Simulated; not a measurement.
# BS+ (triplet): correlated methods under varied settings at distance B1–S2 = 3.154 Å

Aim: run BS+ (triplet) at one geometry under a spread of methods and options, and see what each costs and gives.

Program: an electronic-structure code, Gaussian basis. Level of theory: the settings change from run to run. These are calculated values, not measurements.

16 further runs of the same task are left out: 13 that didn't finish, 3 set aside as unsound or not needed.

## 1. What is computed

The geometry derives from a PBE0/def2-TZVP stationary point (not a proven minimum). One bond is set to the value named and the two fragments are kept rigid.

2 atoms, charge 1, spin multiplicity 3.

Atoms are counted from 1 here; the program's logs count them from 0.

No contacts short enough for the rule that draws bonds.

## 2. CASSCF(2,6)/6-31G

in.yaml

```yaml
crystal:
  periodic: [false, false, false]
  atoms:
    - {symbol: B, position_ang: [0.000000, 0.000000, 0.000000]}
    - {symbol: S, position_ang: [0.000000, 0.000000, 3.154000]}
basis:
  gaussian: {orbitals: 6-31G}
total_charge: 1
magnetization: {spin_polarized: false, initial_magnetization: 2}
correlation: {active_space: {window: {electrons: 2, orbitals: 6}, states: [{multiplicity: 3, weights: [1, 0.5, 0.5]}]}}
scf: {lower_state_search: light}
```

Started as:

```bash
$ dft run in.yaml --threads 1 --pin off --events-out ev --progress --plain --max-ram 2393MiB
```

The program printed:

```text
Functional definition: HF
  name "HF"
  cite "Fock, Z. Phys. 61, 126 (1930) doi:10.1007/BF01340294"
  parent pbe
  exchange = exact_x
  correlation = 0
440 factors; integrals over basis functions are off by at most 5.4e-8 eV
mean field evaluation 1: about -11473.1243 eV, gradient 1.4e1 eV
mean field evaluation 2: about -11473.1466 eV, gradient 1.4e1 eV
mean field evaluation 4: about -11475.0106 eV, gradient 3.2e0 eV
mean field evaluation 8: about -11475.1672 eV, gradient 3.8e-1 eV
mean field evaluation 16: about -11475.1729 eV, gradient 1.3e-6 eV
mean field evaluation 32: about -11475.6824 eV, gradient 1.8e-6 eV
mean field evaluation 64: about -11475.1729 eV, gradient 5.9e-2 eV
mean field -11475.68242853 eV, -421.7235507515 hartree, gradient 1.8e-6 eV, S^2 2.000000; 7 other end points of the search recorded, 0 dependent functions left out
reference -11475.68242853 eV, -421.7235507515 hartree; 11, 9 occupied and 11, 13 virtual orbitals, 440 factors
state -11475.35314664 eV, -421.7114498653 hartree
state -11470.19111257 eV, -421.5217486123 hartree
state -11470.19111257 eV, -421.5217486123 hartree
Total energy: -11472.77212961 eV, -421.6165992388 hartree
```

Run time: 3.3 s. Hardware: 1 thread of Intel Xeon Platinum 8259CL at 2.50GHz, shared host.

From the report: 36 determinants; active occupations (of the averaged states) 0.75, 0.75, 0.50, 0.00, 0.00, 0.00.

## 3. CCSDT(Q) on UHF/6-31G

in.yaml

```yaml
crystal:
  periodic: [false, false, false]
  atoms:
    - {symbol: B, position_ang: [0.000000, 0.000000, 0.000000]}
    - {symbol: S, position_ang: [0.000000, 0.000000, 3.154000]}
basis:
  gaussian: {orbitals: 6-31G, fitting: {mean_field: def2-universal-jkfit}}
total_charge: 1
magnetization: {spin_polarized: true, initial_magnetization: 2}
correlation: {method: ccsdt_q, electrons: outside_noble_gas}
```

Same command.

The program printed:

```text
Functional definition: HF
  name "HF"
  cite "Fock, Z. Phys. 61, 126 (1930) doi:10.1007/BF01340294"
  parent pbe
  exchange = exact_x
  correlation = 0
203 factors; integrals over basis functions are off by at most 2.7e-3 eV
mean field evaluation 1: about -11472.9150 eV, gradient 1.3e1 eV
mean field evaluation 2: about -11475.0462 eV, gradient 3.4e0 eV
mean field evaluation 4: about -11475.1972 eV, gradient 3.5e-1 eV
mean field evaluation 8: about -11475.2128 eV, gradient 1.9e-4 eV
mean field evaluation 16: about -11475.7690 eV, gradient 1.3e-3 eV
mean field evaluation 32: about -11475.2128 eV, gradient 7.2e-6 eV
mean field evaluation 64: about -11475.0481 eV, gradient 3.1e0 eV
mean field evaluation 96: about -11475.2127 eV, gradient 4.5e-2 eV
mean field evaluation 128: about -11472.5877 eV, gradient 6.3e-1 eV
mean field evaluation 160: about -11472.9089 eV, gradient 2.1e0 eV
mean field evaluation 192: about -11472.5774 eV, gradient 2.4e-1 eV
mean field evaluation 224: about -11474.1131 eV, gradient 3.6e0 eV
mean field evaluation 256: about -11473.4976 eV, gradient 4.8e0 eV
mean field evaluation 288: about -11472.8404 eV, gradient 1.8e-4 eV
mean field -11475.76899434 eV, -421.7267319865 hartree, gradient 2.6e-6 eV, S^2 2.134152; 16 other end points of the search recorded, 0 dependent functions left out
determinant -11475.76899434 eV, -421.7267319865 hartree, with singles and doubles -11478.04573928 eV, -421.8104008196 hartree
determinant -11475.21281721 eV, -421.7062928540 hartree, with singles and doubles -11477.44894655 eV, -421.7884690914 hartree
determinant -11472.84040312 eV, -421.6191082441 hartree, with singles and doubles -11474.93541907 eV, -421.6960986604 hartree
determinant -11472.58350700 eV, -421.6096674860 hartree, with singles and doubles -11474.79050944 eV, -421.6907733296 hartree
determinant -11472.55052380 eV, -421.6084553755 hartree, with singles and doubles -11474.04653082 eV, -421.6634326195 hartree
determinant -11472.28930266 eV, -421.5988556759 hartree, with singles and doubles -11474.43066677 eV, -421.6775493552 hartree
6 core orbitals not correlated: weight in the atoms' cores, before any rotation towards them, 1.000 or more for the frozen orbitals, at most 0.000 for the correlated occupied ones
reference -11475.76899434 eV, -421.7267319865 hartree; 5, 3 occupied and 11, 13 virtual orbitals, 203 factors
second order -1.32862408 eV of doubles, -0.00000000 eV of singles
cycle   1  -1.79452839 eV  change   -4.7e-1 eV  update   8.8e-2
cycle   2  -2.12979509 eV  change   -3.4e-1 eV  update   4.9e-2
cycle   3  -2.25529707 eV  change   -1.3e-1 eV  update   3.1e-2
cycle   4  -2.28494397 eV  change   -3.0e-2 eV  update   1.8e-2
cycle   5  -2.30054578 eV  change   -1.6e-2 eV  update   1.4e-2
cycle   6  -2.31473062 eV  change   -1.4e-2 eV  update   7.7e-3
cycle   7  -2.31476365 eV  change   -3.3e-5 eV  update   4.2e-3
cycle   8  -2.31434322 eV  change    4.2e-4 eV  update   3.2e-3
cycle   9  -2.31959963 eV  change   -5.3e-3 eV  update   2.0e-3
cycle  10  -2.31990998 eV  change   -3.1e-4 eV  update   1.5e-3
cycle  11  -2.32055578 eV  change   -6.5e-4 eV  update   8.7e-4
cycle  12  -2.32067963 eV  change   -1.2e-4 eV  update   4.4e-4
cycle  13  -2.32036786 eV  change    3.1e-4 eV  update   2.4e-4
cycle  14  -2.32032903 eV  change    3.9e-5 eV  update   1.3e-4
cycle  15  -2.32042393 eV  change   -9.5e-5 eV  update   6.8e-5
cycle  16  -2.32045139 eV  change   -2.7e-5 eV  update   3.7e-5
cycle  17  -2.32045811 eV  change   -6.7e-6 eV  update   2.5e-5
cycle  18  -2.32044508 eV  change    1.3e-5 eV  update   2.4e-5
cycle  19  -2.32042886 eV  change    1.6e-5 eV  update   1.4e-5
cycle  20  -2.32041948 eV  change    9.4e-6 eV  update   4.6e-6
cycle  21  -2.32041886 eV  change    6.2e-7 eV  update   2.7e-6
cycle  22  -2.32041854 eV  change    3.2e-7 eV  update   2.1e-6
cycle  23  -2.32041929 eV  change   -7.5e-7 eV  update   1.1e-6
cycle  24  -2.32042000 eV  change   -7.0e-7 eV  update   8.1e-7
cycle  25  -2.32042067 eV  change   -6.7e-7 eV  update   6.8e-7
cycle  26  -2.32042113 eV  change   -4.6e-7 eV  update   4.6e-7
perturbative correction 0.00016342 eV, 0.0000060057 hartree
Total energy: -11478.08925205 eV, -421.8119998843 hartree
```

Wall time 6 s (1 thread of Intel Xeon Platinum 8259CL at 2.50GHz, shared host).

From the report: ⟨S²⟩ of the determinant 2.134 (pure triplet: 2.00); correlation -2.3203 eV; T1 0.039; largest double amplitude 0.15.

## 4. CCSD(T) on UHF/6-31G

in.yaml

```yaml
crystal:
  periodic: [false, false, false]
  atoms:
    - {symbol: B, position_ang: [0.000000, 0.000000, 0.000000]}
    - {symbol: S, position_ang: [0.000000, 0.000000, 3.154000]}
basis:
  gaussian: {orbitals: 6-31G}
total_charge: 1
magnetization: {spin_polarized: true, initial_magnetization: 2}
correlation: {method: ccsd_t, electrons: all}
accuracy: high
```

Launched as before.

The program printed:

```text
Functional definition: HF
  name "HF"
  cite "Fock, Z. Phys. 61, 126 (1930) doi:10.1007/BF01340294"
  parent pbe
  exchange = exact_x
  correlation = 0
442 factors; integrals over basis functions are off by at most 3.9e-9 eV
mean field evaluation 1: about -11472.8928 eV, gradient 1.3e1 eV
mean field evaluation 2: about -11472.9355 eV, gradient 1.3e1 eV
mean field evaluation 4: about -11475.1761 eV, gradient 9.9e-1 eV
mean field evaluation 8: about -11475.2022 eV, gradient 1.9e-1 eV
mean field evaluation 16: about -11475.2130 eV, gradient 4.0e-4 eV
mean field evaluation 32: about -11475.7653 eV, gradient 2.5e-1 eV
mean field evaluation 64: about -11475.2130 eV, gradient 7.5e-4 eV
mean field evaluation 96: about -11475.2130 eV, gradient 2.3e-7 eV
mean field evaluation 128: about -11475.5712 eV, gradient 1.4e0 eV
mean field evaluation 160: about -11475.0401 eV, gradient 3.2e0 eV
mean field evaluation 192: about -11472.5726 eV, gradient 6.3e-1 eV
mean field evaluation 224: about -11474.8930 eV, gradient 2.5e0 eV
mean field evaluation 256: about -11475.2129 eV, gradient 3.1e-2 eV
mean field evaluation 288: about -11472.6427 eV, gradient 1.2e0 eV
mean field evaluation 320: about -11472.3978 eV, gradient 9.6e-1 eV
mean field evaluation 352: about -11472.5841 eV, gradient 2.1e-3 eV
mean field evaluation 384: about -11472.8408 eV, gradient 1.2e-3 eV
mean field evaluation 416: about -11470.5150 eV, gradient 5.6e0 eV
mean field evaluation 448: about -11473.9528 eV, gradient 2.9e0 eV
mean field evaluation 480: about -11474.2841 eV, gradient 2.2e0 eV
mean field evaluation 512: about -11474.2853 eV, gradient 2.3e0 eV
mean field evaluation 544: about -11473.9398 eV, gradient 8.7e-1 eV
mean field evaluation 576: about -11473.9404 eV, gradient 1.9e0 eV
mean field evaluation 608: about -11473.9414 eV, gradient 1.9e0 eV
mean field evaluation 640: about -11475.2130 eV, gradient 5.0e-3 eV
mean field evaluation 672: about -11472.5427 eV, gradient 6.2e-1 eV
mean field evaluation 704: about -11472.5568 eV, gradient 4.6e-1 eV
mean field evaluation 736: about -11472.9737 eV, gradient 2.8e0 eV
mean field evaluation 768: about -11471.9048 eV, gradient 1.3e1 eV
mean field -11475.76922239 eV, -421.7267403671 hartree, gradient 4.0e-9 eV, S^2 2.134310; 17 other end points of the search recorded, 0 dependent functions left out
determinant -11475.76922239 eV, -421.7267403671 hartree, with singles and doubles -11478.14599337 eV, -421.8140850896 hartree
determinant -11475.21300551 eV, -421.7062997736 hartree, with singles and doubles -11477.54961220 eV, -421.7921684858 hartree
determinant -11472.84077813 eV, -421.6191220253 hartree, with singles and doubles -11475.03714146 eV, -421.6998368892 hartree
determinant -11472.58407883 eV, -421.6096885002 hartree, with singles and doubles -11474.86261136 eV, -421.6934230262 hartree
determinant -11472.55131829 eV, -421.6084845725 hartree, with singles and doubles -11474.14866707 eV, -421.6671860576 hartree
determinant -11472.28983406 eV, -421.5988752044 hartree, with singles and doubles -11474.55017329 eV, -421.6819411391 hartree
reference -11475.76922239 eV, -421.7267403671 hartree; 11, 9 occupied and 11, 13 virtual orbitals, 442 factors
second order -1.44437351 eV of doubles, -0.00000000 eV of singles
cycle   1  -2.37626083 eV  change    5.1e-4 eV  update   3.6e-3
cycle   2  -2.37627679 eV  change   -1.6e-5 eV  update   2.8e-3
cycle   3  -2.37681721 eV  change   -5.4e-4 eV  update   2.1e-3
cycle   4  -2.37775077 eV  change   -9.3e-4 eV  update   9.9e-4
cycle   5  -2.37961050 eV  change   -1.9e-3 eV  update   5.8e-4
cycle   6  -2.38033815 eV  change   -7.3e-4 eV  update   2.1e-4
cycle   7  -2.38034624 eV  change   -8.1e-6 eV  update   8.3e-5
cycle   8  -2.38023565 eV  change    1.1e-4 eV  update   4.5e-5
cycle   9  -2.38020383 eV  change    3.2e-5 eV  update   2.1e-5
cycle  10  -2.38019551 eV  change    8.3e-6 eV  update   1.3e-5
cycle  11  -2.38019982 eV  change   -4.3e-6 eV  update   6.3e-6
cycle  12  -2.38020056 eV  change   -7.4e-7 eV  update   1.8e-6
cycle  13  -2.38020034 eV  change    2.1e-7 eV  update   7.5e-7
cycle  14  -2.38020028 eV  change    6.1e-8 eV  update   3.4e-7
cycle  15  -2.38019998 eV  change    3.0e-7 eV  update   1.3e-7
cycle  16  -2.38020016 eV  change   -1.8e-7 eV  update   6.4e-8
cycle  17  -2.38020015 eV  change    9.1e-9 eV  update   3.5e-8
cycle  18  -2.38019961 eV  change    5.4e-7 eV  update   1.6e-7
cycle  19  -2.38019939 eV  change    2.3e-7 eV  update   8.0e-8
cycle  20  -2.38019920 eV  change    1.9e-7 eV  update   4.2e-8
cycle  21  -2.38019914 eV  change    5.5e-8 eV  update   2.1e-8
cycle  22  -2.38019913 eV  change    1.2e-8 eV  update   1.0e-8
cycle  23  -2.38019913 eV  change   -3.0e-9 eV  update   5.4e-9
cycle  24  -2.38019913 eV  change   9.2e-10 eV  update   2.7e-9
cycle  25  -2.38019913 eV  change    3.2e-9 eV  update   1.5e-9
cycle  26  -2.38019913 eV  change   6.8e-10 eV  update  8.5e-10
perturbative correction -0.03095661 eV, -0.0011376344 hartree
Total energy: -11478.18037813 eV, -421.8153487061 hartree
```

Wall time 5.5 s (1 thread of Intel Xeon Platinum 8259CL at 2.50GHz, shared host).

From the report: ⟨S²⟩ of the determinant 2.134 (pure triplet: 2.00); correlation -2.4112 eV; T1 0.023; largest double amplitude 0.15.

## 5. CCSDT on ROHF/6-31G

in.yaml

```yaml
crystal:
  periodic: [false, false, false]
  atoms:
    - {symbol: B, position_ang: [0.000000, 0.000000, 0.000000]}
    - {symbol: S, position_ang: [0.000000, 0.000000, 3.154000]}
basis:
  gaussian: {orbitals: 6-31G}
total_charge: 1
magnetization: {spin_polarized: false, initial_magnetization: 2}
correlation: {method: ccsdt, electrons: outside_noble_gas}
```

The command is unchanged.

The program printed:

```text
Functional definition: HF
  name "HF"
  cite "Fock, Z. Phys. 61, 126 (1930) doi:10.1007/BF01340294"
  parent pbe
  exchange = exact_x
  correlation = 0
440 factors; integrals over basis functions are off by at most 5.4e-8 eV
mean field evaluation 1: about -11473.1243 eV, gradient 1.4e1 eV
mean field evaluation 2: about -11473.1466 eV, gradient 1.4e1 eV
mean field evaluation 4: about -11475.0106 eV, gradient 3.2e0 eV
mean field evaluation 8: about -11475.1672 eV, gradient 3.8e-1 eV
mean field evaluation 16: about -11475.1729 eV, gradient 1.3e-6 eV
mean field evaluation 32: about -11475.6824 eV, gradient 1.8e-6 eV
mean field evaluation 64: about -11475.4217 eV, gradient 1.4e0 eV
mean field evaluation 96: about -11475.1723 eV, gradient 1.4e-1 eV
mean field evaluation 128: about -11475.6804 eV, gradient 3.1e-1 eV
mean field evaluation 160: about -11471.0790 eV, gradient 9.7e-4 eV
mean field evaluation 192: about -11470.9738 eV, gradient 3.6e-3 eV
mean field evaluation 224: about -11470.8244 eV, gradient 2.0e-2 eV
mean field evaluation 256: about -11470.8286 eV, gradient 6.0e-4 eV
mean field evaluation 288: about -11470.6652 eV, gradient 2.4e-2 eV
mean field evaluation 320: about -11470.5797 eV, gradient 2.8e-3 eV
mean field evaluation 352: about -11475.5825 eV, gradient 3.1e0 eV
mean field -11475.68242853 eV, -421.7235507515 hartree, gradient 1.1e-6 eV, S^2 2.000000; 8 other end points of the search recorded, 0 dependent functions left out
mean field evaluation 384: about -11475.1948 eV, gradient 3.4e-1 eV
mean field evaluation 416: about -11475.7568 eV, gradient 1.7e-1 eV
mean field evaluation 448: about -11475.2130 eV, gradient 2.0e-4 eV
mean field evaluation 480: about -11475.5039 eV, gradient 2.8e0 eV
determinant -11475.68242853 eV, -421.7235507515 hartree, with singles and doubles -11478.05305680 eV, -421.8106697337 hartree
determinant -11475.17289388 eV, -421.7048256987 hartree, with singles and doubles -11477.45188258 eV, -421.7885769885 hartree
6 core orbitals not correlated: weight in the atoms' cores, before any rotation towards them, 1.000 or more for the frozen orbitals, at most 0.000 for the correlated occupied ones
reference -11475.68242853 eV, -421.7235507515 hartree; 5, 3 occupied and 11, 13 virtual orbitals, 440 factors
second order -1.39884881 eV of doubles, -0.01611040 eV of singles
cycle   1  -1.90849618 eV  change   -4.9e-1 eV  update   9.6e-2
cycle   2  -2.23452889 eV  change   -3.3e-1 eV  update   5.0e-2
cycle   3  -2.39517645 eV  change   -1.6e-1 eV  update   3.4e-2
cycle   4  -2.39748662 eV  change   -2.3e-3 eV  update   1.2e-2
cycle   5  -2.39733444 eV  change    1.5e-4 eV  update   1.1e-2
cycle   6  -2.40425269 eV  change   -6.9e-3 eV  update   5.9e-3
cycle   7  -2.40526301 eV  change   -1.0e-3 eV  update   3.4e-3
cycle   8  -2.40235219 eV  change    2.9e-3 eV  update   2.4e-3
cycle   9  -2.40410052 eV  change   -1.7e-3 eV  update   2.1e-3
cycle  10  -2.40686263 eV  change   -2.8e-3 eV  update   1.4e-3
cycle  11  -2.40747077 eV  change   -6.1e-4 eV  update   7.4e-4
cycle  12  -2.40790584 eV  change   -4.4e-4 eV  update   4.6e-4
cycle  13  -2.40759135 eV  change    3.1e-4 eV  update   2.2e-4
cycle  14  -2.40748439 eV  change    1.1e-4 eV  update   9.2e-5
cycle  15  -2.40748515 eV  change   -7.7e-7 eV  update   4.0e-5
cycle  16  -2.40750062 eV  change   -1.5e-5 eV  update   3.4e-5
cycle  17  -2.40750583 eV  change   -5.2e-6 eV  update   2.4e-5
cycle  18  -2.40751135 eV  change   -5.5e-6 eV  update   1.2e-5
cycle  19  -2.40750883 eV  change    2.5e-6 eV  update   7.5e-6
cycle  20  -2.40750378 eV  change    5.0e-6 eV  update   5.2e-6
cycle  21  -2.40750041 eV  change    3.4e-6 eV  update   2.8e-6
cycle  22  -2.40749956 eV  change    8.5e-7 eV  update   1.3e-6
cycle  23  -2.40749919 eV  change    3.7e-7 eV  update   7.5e-7
Total energy: -11478.08992772 eV, -421.8120247148 hartree
```

It took 3.3 s on 1 thread of Intel Xeon Platinum 8259CL at 2.50GHz, shared host.

From the report: correlation -2.4075 eV; T1 0.034; largest double amplitude 0.15.

(Continued in part 2 of 2.)
